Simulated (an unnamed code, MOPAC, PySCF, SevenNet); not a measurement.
Lattice parameter a of zinc-blende InAs: levels of theory against measurement

Reference value: 6.047 Å (measured, static lattice: zero-point anharmonic expansion removed; as tabulated in Mejia-Rodriguez and Trickey (2018), arXiv:1807.09216).

Question: What do PM6 semi-empirical Hartree-Fock (MOPAC), SevenNet-0, LDA, PBE, PBE-D3(BJ), r²SCAN, r²SCAN0, Hartree–Fock, CCSD(T) give, and how far is each from the reference?

Answer: 
```json
[
 {"level (code)": "PM6 semi-empirical Hartree-Fock (MOPAC)", "value (Å)": "5.976", "error (%)": "-1.17"},
 {"level (code)": "SevenNet-0", "value (Å)": "6.191", "error (%)": "+2.38"},
 {"level (code)": "LDA (unnamed code)", "value (Å)": "6.026", "error (%)": "-0.35"},
 {"level (code)": "PBE (unnamed code)", "value (Å)": "6.186", "error (%)": "+2.30"},
 {"level (code)": "PBE-D3(BJ) (unnamed code)", "value (Å)": "6.111", "error (%)": "+1.06"},
 {"level (code)": "r²SCAN (unnamed code)", "value (Å)": "6.109", "error (%)": "+1.03"},
 {"level (code)": "r²SCAN0 (unnamed code)", "value (Å)": "6.065", "error (%)": "+0.30"},
 {"level (code)": "Hartree–Fock (unnamed code)", "value (Å)": "6.175", "error (%)": "+2.12"},
 {"level (code)": "CCSD(T) (PySCF)", "value (Å)": "6.190 ± 0.02", "error (%)": "+2.36"}
]
```

Once the reference is moved by up to 0.10 % (a margin picked here for doubts on the reference and the settings) and values within 0.10 % count as equal, the nearest can be r²SCAN0 (+0.30 %) or LDA (-0.35 %). By the same margin the farthest can be SevenNet-0 (+2.38 %), CCSD(T) (+2.36 %) or PBE (+2.30 %). Within 2 %: PM6 semi-empirical Hartree-Fock (MOPAC), LDA, PBE-D3(BJ), r²SCAN, r²SCAN0.

A ± on a computed value is a rough bar: the spread of its extrapolation, a floor set from checks against published values, or a statistical error. The CCSD(T) run leaves the In 4d shell out of the correlation, and its bar doesn't cover frozen-core or pseudopotential errors, so its difference from the reference isn't that of CCSD(T) with this shell correlated. PM6 semi-empirical Hartree-Fock (MOPAC): the method was fitted mainly to molecules. PM6 semi-empirical Hartree-Fock (MOPAC): the run uses a supercell at the zone centre in place of a k mesh. Cutoffs and k meshes differ between the levels. The unnamed code's density-functional and Hartree–Fock values are scalar-relativistic unless marked +SOC, with PAW data made under PBE.

Machine-learned potentials (SevenNet-0) are trained on DFT data: a solid inside that data is no test of them.

Differences are worked out from the printed values.

The unnamed code is a program for electronic structure.
